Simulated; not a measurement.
With HSE06 in a plane-wave PAW code, BaF₂ in the fluorite structure (Fm-3m) relaxes to a = 6.207 Å. Ba has 8 nearest neighbours from 2.69 Å (cubic); F has 4 nearest neighbours from 2.69 Å (tetrahedral).

The Kohn–Sham gap is 8.74 eV (indirect). The valence maximum lies on the K–Γ line, 39 % of the way from K and the conduction minimum at Γ. Gap from HSE06 with spin–orbit coupling: 8.72 eV (at the special points and the edges found without it).

An equation-of-state fit gives a bulk modulus of 57.5 GPa. Bader charges are Ba +1.74, F -0.87 e.

Measured, for comparison: gap (eV) 10.50 [temperature not stated; as given in Andrés Aguado, Andrés Ayuela, José M. López et al., Journal of the Physical Society of Japan (1999), arXiv:cond-mat/9901145] against 8.74 (8.72 with spin–orbit coupling); B₀ (GPa) 57.0 [temperature not stated; as given in On the Morphology of Group II Metal Fluoride Nanocrystals at Finite Temperature and Partial Pressure of HF, PMC6154342] against 57.5. The calculation is for a static lattice.

The HSE06 relaxation kept the symmetry of its start. The hybrid was solved on a coarse mesh, the path and, where they were found, the r²SCAN edge points; its band edges are the extreme levels among these. Spin–orbit coupling is left out wherever it is not named.

Potentials: the later of the program's two PAW sets.
